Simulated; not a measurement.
# Chalcopyrite ZnSiP2

Level of theory: r²SCAN+rVV10 (PAW).

Run with plane-wave cutoff 560 eV, 10×10×10 k mesh, Fermi–Dirac smearing 0.01 eV, scalar-relativistic PAW data made under PBE.

Cell: relaxed at this level.

```yaml
equilibrium_volume_per_atom: 18.77 Å³/atom
bulk modulus B0: 96.1 GPa
lattice_parameter_a: 5.363 Å
c axis length: 10.442 Å
band_gap: 1.49 eV (direct)
pressure derivative B′ of the bulk modulus: 4.4
```

Measured, for comparison: band gap 2.1 eV (temperature not stated, no zero-point or thermal correction, single crystal, optical, our sources range from 2.07 to 2.30; as tabulated in Martinez et al. (2015), arXiv:1506.05371); lattice constant a 5.399 Å, lattice parameter c 10.450 Å (293 K, no zero-point or thermal correction; as tabulated in Martinez et al. (2015), arXiv:1506.05371). Computed (rounded) less measured: band gap -0.61 eV (-0.58 eV to -0.81 eV over the range), lattice constant a -0.7 %, lattice parameter c -0.1 %. A static lattice is as a rule a little smaller and stiffer than an uncorrected measurement, which narrows the difference in the lattice constant a and would widen misses of the other sign.

Note: the bulk modulus comes from volumes at which shape and atoms were relaxed.

Static lattice: no zero-point or thermal effects.

Computing time: very roughly 30 core-minutes.
